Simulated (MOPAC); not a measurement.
A run for MOPAC: AM1 on PH, 2S+1 = 3, a spin state set in the input, which need not be the lowest, a point of a bond scan (R = 1.514 Å).

```
AM1 1SCF PRECISE CHARGE=0 UHF MS=1 THREADS=1
HP

H      0.00000000 1     0.00000000 1     0.00000000 1
P      0.00000000 1     0.00000000 1     1.51367000 1
```

It printed:

```
*******************************************************************************
 **                                                                           **
 **                              MOPAC v23.2.5                                **
 **                                                                           **
 *******************************************************************************
 ** MOPAC's Digital Object Identifier: https://doi.org/10.5281/zenodo.6511958 **
 **                                                                           **
 ** Please cite the open-source release paper for use of this MOPAC version:  **
 ** J. E. Moussa and J. J. P. Stewart (2026)                                  **
 ** MOPAC: An open-source semiempirical molecular orbital program             **
 ** J. Open Source Softw., 11(119), 8025, https://doi.org/10.21105/joss.08025 **
 *******************************************************************************

                              AM1 CALCULATION RESULTS

 *******************************************************************************
 *  AM1        - The AM1 Hamiltonian to be used
 *  UHF        - UNRESTRICTED HARTREE-FOCK CALCULATION
 *
 *
 *
 *                 CHARGE ON SYSTEM = 0
 *
 *
 *
 *  MS=        - IN MECI, MAGNETIC COMPONENT OF SPIN =  1.0
 *  PRECISE    - TIGHTER CRITERIA TO BE USED
 *  1SCF       - DO 1 SCF AND THEN STOP
 *  THREADS=1  - MULTI-THREADING NOT USED
 *  T=         - A TIME OF 172800.0 SECONDS REQUESTED
 *  DUMP=N     - RESTART FILE WRITTEN EVERY 7200.0 SECONDS REQUESTED
 *******************************************************************************
AM1 1SCF PRECISE CHARGE=0 UHF MS=1 THREADS=1
 HP

   ATOM   CHEMICAL          X               Y               Z
  NUMBER   SYMBOL      (ANGSTROMS)     (ANGSTROMS)     (ANGSTROMS)

     1       H          0.00000000  *   0.00000000  *   0.00000000  *
     2       P          0.00000000  *   0.00000000  *   1.51367000  *



          CARTESIAN COORDINATES

    NO.       ATOM           X           Y           Z

     1         H          0.0000      0.0000      0.0000
     2         P          0.0000      0.0000      1.5137

  H: (AM1): M.J.S. DEWAR ET AL, J. AM. CHEM. SOC. 107 3902-3909 (1985)
  P: (AM1): M.J.S.DEWAR, JIE, C, THEOCHEM, 187, 1 (1989)

           Empirical Formula: H P  =     2 atoms



      MOLECULAR POINT GROUP   :   C*v


          UHF CALCULATION, NO. OF ALPHA ELECTRONS =    4
                           NO. OF BETA  ELECTRONS =    2

 -------------------------------------------------------------------------------
 AM1 1SCF PRECISE CHARGE=0 UHF MS=1 THREADS=1
 HP



     1SCF WAS SPECIFIED, SO BFGS WAS NOT USED
     SCF FIELD WAS ACHIEVED


                              AM1 CALCULATION
                                                       MOPAC v23.2.5 Linux




          FINAL HEAT OF FORMATION =         61.27294 KCAL/MOL =     256.36599 KJ/MOL


          COSMO AREA              =         58.70 SQUARE ANGSTROMS
          COSMO VOLUME            =         41.82 CUBIC ANGSTROMS

          IONIZATION POTENTIAL    =         10.021503 EV
          ALPHA SOMO LUMO (EV)    =        -10.022  0.892
          BETA  SOMO LUMO (EV)    =        -11.339 -1.836
          NO. OF ALPHA ELECTRONS  =          4
          NO. OF BETA  ELECTRONS  =          2
          MOLECULAR WEIGHT        =         31.9817         POINT GROUP:  C*v

          MOLECULAR DIMENSIONS (Angstroms)

            Atom       Atom       Distance
            P     2    H     1     1.51367
            P     2    H     1     0.00000
            H     1    P     2     0.00000


          SCF CALCULATIONS        =          1





   ATOM   CHEMICAL          X               Y               Z
  NUMBER   SYMBOL      (ANGSTROMS)     (ANGSTROMS)     (ANGSTROMS)

     1       H          0.00000000  *   0.00000000  *   0.00000000  *
     2       P          0.00000000  *   0.00000000  *   1.51367000  *

                             CARTESIAN COORDINATES

   1    H        0.000000000     0.000000000     0.000000000
   2    P        0.000000000     0.000000000     1.513670000


           Empirical Formula: H P  =     2 atoms



      MOLECULAR POINT GROUP   :   C*v


          ALPHA EIGENVALUES
 -18.41263 -11.83086 -10.02150 -10.02150   0.89233


           BETA EIGENVALUES
 -17.17698 -11.33866  -1.83584  -1.83584   0.97963


              NET ATOMIC CHARGES AND DIPOLE CONTRIBUTIONS

  ATOM NO.   TYPE          CHARGE      No. of ELECS.   s-Pop       p-Pop
    1          H           0.060320        0.9397     0.93968
    2          P          -0.060320        5.0603     1.94236     3.11796
 DIPOLE           X         Y         Z       TOTAL
 POINT-CHG.     0.000     0.000    -0.439     0.439
 HYBRID         0.000     0.000    -1.198     1.198
 SUM            0.000     0.000    -1.636     1.636


          ATOMIC ORBITAL ELECTRON POPULATIONS

     Atom    s        px        py        pz
    1  H   0.93968
    2  P   1.94236   1.00000   1.00000   1.11796


                    (SZ)    =    1.000000
                    (S**2)  =    2.005980


          ATOMIC ORBITAL SPIN POPULATIONS

    Atom   Total    s     px     py     pz
         Atomic
    1  H -0.0769 -0.077
    2  P  2.0769  0.002  1.000  1.000  0.074

 **********************
 *                    *
 * JOB ENDED NORMALLY *
 *                    *
 **********************




 == MOPAC DONE ==
```

The run finished.

Cost: around 0.020 core-seconds (rough).
